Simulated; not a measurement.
How well does each level of theory give the bulk modulus of fcc Al?

Reference value: 80.8 GPa (measured, corrected for temperature and zero-point phonon effects, sources range from 77.1 to 82.0; as tabulated in Levämäki et al. (2014), arXiv:1402.3671).

```tsv
level (code)	value (GPa)	cell (Å³/atom)
LDA	83.2	15.79
PBE	___	16.48
PBEsol	81.5	16.17
r²SCAN	___	15.90
HSE06	82.6	16.23
PBE0	83.2	16.15
```

Fill in the missing entries.


- PBE, value (GPa): 76.9
- r²SCAN, value (GPa): 92.8

Errors against the reference: LDA +3.0 %, PBE -4.8 %, PBEsol +0.9 %, r²SCAN +14.9 %, HSE06 +2.2 %, PBE0 +3.0 %.

Nearest, and too close to rank with a margin of 4.6 % (twice that across the reference) picked here for doubts on the reference and the settings: PBEsol (+0.9 %), HSE06 (+2.2 %), LDA (+3.0 %), PBE0 (+3.0 %), PBE (-4.8 %). r²SCAN (+14.9 %) lies farthest from it. Within 10 %: LDA, PBE, PBEsol, HSE06, PBE0. The least costly first-principles kind among them: DFT without exact exchange (LDA, PBE, PBEsol).

Published values of wave-function and many-body methods: 91.5 GPa (published CCSD-SAC value, static lattice; Neufeld et al. (2022), arXiv:2204.01563).

Each level is taken at its own relaxed cell. Cutoffs and k meshes differ between the levels. The program's density-functional and Hartree–Fock values are scalar-relativistic unless marked +SOC, with PAW data made under PBE.

Differences are worked out from the printed values.
